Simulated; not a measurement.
CHFOS, closed shell: a pair in one relaxed arrangement.

in.yaml

```yaml
crystal:
  periodic: [false, false, false]
  atoms:
    - {symbol: F, position_ang: [-0.441148, -0.720836, -2.402465]}
    - {symbol: H, position_ang: [-0.417960, -0.654572, -1.480564]}
    - {symbol: O, position_ang: [-0.228640, -0.314033, 0.401714]}
    - {symbol: C, position_ang: [0.235041, 0.381357, 1.201694]}
    - {symbol: S, position_ang: [0.852607, 1.307984, 2.279619]}
basis:
  gaussian: {orbitals: def2-SVP}
hamiltonian: {xc: pbe0, dispersion: d4}
```

Run by:

```bash
dft run in.yaml --threads 2 --pin off --events-out ev --progress --plain --max-ram 5222MiB
```

What the program printed:

```
Functional definition: PBE0
  name "PBE0"
  cite "Adamo & Barone, J. Chem. Phys. 110, 6158 (1999) doi:10.1063/1.478522"
  cite "Perdew, Burke & Ernzerhof, Phys. Rev. Lett. 77, 3865 (1996) doi:10.1103/PhysRevLett.77.3865"
  parent pbe
  parameter a = 0.25
  parameter kappa = 0.804
  parameter beta = 0.06672455060314922
  exchange = (1 - a)*pbe_x(kappa = kappa, mu = beta*pi^2/3) + a*exact_x
  correlation = pbe_c(beta = beta)
611 factors; integrals over basis functions are off by at most 1.4e-3 eV
mean field evaluation 1: about -16631.8037 eV, gradient 4.3e1 eV
mean field evaluation 2: about -16622.3185 eV, gradient 8.1e1 eV
mean field evaluation 4: about -16635.0149 eV, gradient 2.0e0 eV
mean field evaluation 8: about -16635.1574 eV, gradient 3.4e-1 eV
mean field evaluation 16: about -16635.1577 eV, gradient 1.6e-5 eV
mean field -16635.15773988 eV, -611.3307712255 hartree, gradient 1.6e-5 eV, S^2 0.000000; 0 other end points of the search recorded, 0 dependent functions left out
reference -16635.15775281 eV, -611.3307717007 hartree; 20, 20 occupied and 45, 45 virtual orbitals, 611 factors
Total energy: -16635.21220035 eV, -611.3327726111 hartree
```

The run took about 0.55 s on 2 CPU threads of an Arm Neoverse V2 (shared host).
